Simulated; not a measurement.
### Question
InAs (zinc blende, F-43m) is relaxed with LDA in a plane-wave PAW code. What lattice parameters of the conventional cell result?

### Answer
a = 6.026 Å.

### Question
Is it a metal or does it have a gap at this level?

### Answer
No gap at this level.

Measured, for comparison: gap (eV) 0.44 [E0, Γ; static lattice; as given in arXiv:2302.06325] against 0.00 (no spin–orbit coupling); a (Å) 6.047 [static lattice; 0 K; as given in Daniel Mejia-Rodriguez, S. B. Trickey, Physical review. B. (2018), arXiv:1807.09216] against 6.026. The calculation is for a static lattice.

Symmetry was held in the LDA relaxation; of distortions, only those at the zone centre were tested. Scalar-relativistic: spin–orbit coupling is off unless named, which matters more the heavier the elements.

Potentials: the earlier of the program's two PAW sets. The files were generated under PBE; for other functionals the program regenerates the frozen cores, and for LDA and PBEsol the local potential too.
